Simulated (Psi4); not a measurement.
**HSE06/def2-TZVP run of CH4O (methanol)**

What is the energy change on altering one bond length of CH4O (methanol) at HSE06/def2-TZVP? 

The calculation is run with Psi4 1.11.

**Experimental background.**

From NIST CCCBDB, for the gas: dipole moment 1.7 D.

How close the calculation comes is told below.

**1. Starting point**

CH4O has 6 atoms, charge 0, and is taken as a singlet. As SMILES, `CO`. The coordinates come from a PBE0-D4/def2-TZVP relaxation.

Bond lengths: C1–O2 1.409 Å, C1–H3 1.090 Å, C1–H4 1.097 Å, C1–H5 1.097 Å, O2–H6 0.959 Å. Angles: C1–O2–H6 108.5°, O2–C1–H3 107.0°, O2–C1–H4 112.4°, O2–C1–H5 112.4°, H3–C1–H4 108.1°, H3–C1–H5 108.1°, H4–C1–H5 108.6°.

**2. Energy and gradient at HSE06/def2-TZVP**

calc.inp

```
memory 1600 MB

molecule molecule1 {
  C     -0.088400    -0.207400    -0.275700
  O     -0.165000     0.316500     1.030100
  H     -0.864700    -0.968400    -0.360900
  H      0.878800    -0.683600    -0.479200
  H     -0.272700     0.554400    -1.043400
  H      0.512100     0.988500     1.129100
  symmetry c1
}

set {
  basis def2-TZVP
  puream true
  e_convergence 1e-09
  d_convergence 1e-08
  scf_type pk
  dft_radial_points 99
  dft_spherical_points 590
}

E, wfn = gradient('hse06', return_wfn=True)
oeprop(wfn, 'LOWDIN_CHARGES', 'MULLIKEN_CHARGES', 'WIBERG_LOWDIN_INDICES')
print_variables()
```

Run with:

```sh
psi4 -n 1 calc.inp calc.out
```

calc.out:

```text
[...]
  Running in c1 symmetry.
[...]
  Nuclear repulsion =   40.458002606553038
[...]
  Multiplicity = 1
[...]
  Nalpha       = 9
  Nbeta        = 9
[...]
    Number of basis functions: 86
[...]
   @RKS iter   1:  -115.43333059957433   -2.68764e-01   8.18747e-03 ADIIS/DIIS
[...]
   @RKS iter  10:  -115.64751531564070   -2.04352e-11   2.62590e-09 DIIS
[...]
    Orbital Energies [Eh]
    ---------------------
    Doubly Occupied:
       1A    -19.187624     2A    -10.244212     3A     -1.033722
       4A     -0.686742     5A     -0.510548     6A     -0.438930
       7A     -0.426107     8A     -0.335209     9A     -0.274793
[...]
  @RKS Final Energy:  -115.64751531564070
   => Energetics <=
    Nuclear Repulsion Energy =             40.4580026065530376
    One-Electron Energy =                -237.3134538373167857
    Two-Electron Energy =                  93.1737436061717830
    DFT Exchange-Correlation Energy =     -11.9658076910487399
    Empirical Dispersion Energy =           0.0000000000000000
    VV10 Nonlocal Energy =                  0.0000000000000000
    Total Energy =                       -115.6475153156407032
[...]
 Multipole Moments:
 ------------------------------------------------------------------------------------
     Multipole            Electronic (a.u.)      Nuclear  (a.u.)        Total (a.u.)
 ------------------------------------------------------------------------------------
 L = 1.  Multiply by 2.5417464519 to convert [e a0] to [Debye]
 Dipole X            :         -0.1944833            0.6406786            0.4461953
 Dipole Y            :          0.6032931           -0.3895885            0.2137046
 Dipole Z            :          1.7196136           -2.1569239           -0.4373103
 Magnitude           :                                                    0.6603031
[...]
  -Total Gradient:
     Atom            X                  Y                   Z
    ------   -----------------  -----------------  -----------------
       1        0.000097372689     0.000368554454     0.000598313953
       2       -0.000093556204    -0.000178875905    -0.000242789527
       3       -0.000151519390    -0.000159525033    -0.000016403578
       4        0.000161949705    -0.000095224392    -0.000053005006
       5       -0.000038593602     0.000120064664    -0.000148307066
       6        0.000036017209    -0.000045542124    -0.000140716265
[...]
  Mulliken Charges: (a.u.)
   Center  Symbol    Alpha    Beta     Spin     Total
       1     C     3.09568  3.09568  0.00000 -0.19137
       2     O     4.23077  4.23077  0.00000 -0.46154
       3     H     0.43629  0.43629  0.00000  0.12741
       4     H     0.44572  0.44572  0.00000  0.10856
       5     H     0.44573  0.44573  0.00000  0.10854
       6     H     0.34580  0.34580  0.00000  0.30840
   Total alpha =  9.00000, Total beta =  9.00000, Total charge = -0.00000
  Lowdin Charges: (a.u.)
   Center  Symbol    Alpha    Beta     Spin     Total
[...]
```

Run time: 24 s. Hardware: 1 thread of Intel Xeon 6975P-C (Granite Rapids), shared host; peak memory 0.77 GiB.

**3. The distorted shape at the same level**

input.inp

```
memory 1600 MB

molecule {
  0 1
  C     -0.55089296    -0.77287909    -0.57712047
  O     -0.69564598     0.21714843     1.89048390
  H     -2.01788735    -2.21096067    -0.73812513
  H      1.27685015    -1.67276667    -0.96167974
  H     -0.89916948     0.66671427    -2.02786321
  H      0.96772875     1.86799427     2.13368977
  units au
  symmetry c1
  no_reorient
  no_com
}

set basis def2-TZVP
set puream true
set e_convergence 1e-09
set d_convergence 1e-08
set scf_type pk
set dft_radial_points 99
set dft_spherical_points 590

e, wfn = gradient("hse06", return_wfn=True)
```

Run with:

```sh
psi4 -n 1 input.inp input.out
```

input.out:

```text
[...]
  Running in c1 symmetry.
[...]
  Nuclear repulsion =   39.232308514468599
[...]
  Multiplicity = 1
[...]
  Nalpha       = 9
  Nbeta        = 9
[...]
    Number of basis functions: 86
[...]
   @RKS iter   1:  -115.35901192834163   -3.11284e-01   8.36192e-03 DIIS/ADIIS
[...]
   @RKS iter  10:  -115.60377834690081   -2.47979e-11   4.98351e-09 DIIS
[...]
    Orbital Energies [Eh]
    ---------------------
    Doubly Occupied:
       1A    -19.206213     2A    -10.242333     3A     -0.998193
       4A     -0.667463     5A     -0.478536     6A     -0.435565
       7A     -0.419537     8A     -0.324774     9A     -0.267825
[...]
  @RKS Final Energy:  -115.60377834690081
   => Energetics <=
    Nuclear Repulsion Energy =             39.2323085144685990
    One-Electron Energy =                -235.0249668643587597
    Two-Electron Energy =                  92.0739528456593206
    DFT Exchange-Correlation Energy =     -11.8850728426699774
    Empirical Dispersion Energy =           0.0000000000000000
    VV10 Nonlocal Energy =                  0.0000000000000000
    Total Energy =                       -115.6037783469008104
[...]
 Multipole Moments:
 ------------------------------------------------------------------------------------
     Multipole            Electronic (a.u.)      Nuclear  (a.u.)        Total (a.u.)
 ------------------------------------------------------------------------------------
 L = 1.  Multiply by 2.5417464519 to convert [e a0] to [Debye]
 Dipole X            :         10.0187651           -9.5430035            0.4757616
 Dipole Y            :          4.4915417           -4.2491059            0.2424358
 Dipole Z            :        -10.5013540           10.0671701           -0.4341839
 Magnitude           :                                                    0.6882150
[...]
  -Total Gradient:
     Atom            X                  Y                   Z
    ------   -----------------  -----------------  -----------------
       1       -0.006103101396    -0.005182475445     0.001037060579
       2       -0.077967963540    -0.079021711223    -0.015062912118
       3        0.001403063510     0.000401965976    -0.001957667112
       4        0.000624318779     0.000372989027     0.000601893628
       5        0.000185796966     0.000830297630     0.000391134905
       6        0.081866265857     0.082604645809     0.014985822962
[...]
```

It took 24 s on 1 thread of Intel Xeon 6975P-C (Granite Rapids), shared host; peak memory 0.77 GiB.

**4. Results**

Level: HSE06/def2-TZVP.

| quantity | value |
| --- | --- |
| first shape: total energy | -115.64752 Eh |
| first shape: dipole moment | 1.68 D |
| first shape: HOMO energy | -7.48 eV |
| first shape: LUMO energy | 0.73 eV |
| first shape: HOMO–LUMO gap | 8.21 eV |
| first shape: largest force on an atom | 0.036 eV/Å |
| distorted shape: total energy | -115.60378 Eh |
| distorted shape: dipole moment | 1.75 D |
| distorted shape: HOMO energy | -7.29 eV |
| distorted shape: LUMO energy | -0.86 eV |
| distorted shape: HOMO–LUMO gap | 6.43 eV |
| distorted shape: largest force on an atom | 6.030 eV/Å |
| energy change with the O2–H6 bond stretched from 0.959 to 1.247 Å | 1.190 eV |

What this shows: With the O2–H6 bond stretched from 0.959 to 1.247 Å the energy rises by 1.19 eV (115 kJ/mol). The first shape isn't relaxed at this level, so the change isn't measured from a minimum. Experiment gives 1.70 D for the dipole moment (NIST CCCBDB), so the computed value is 0.02 D (1.3 %) too low.
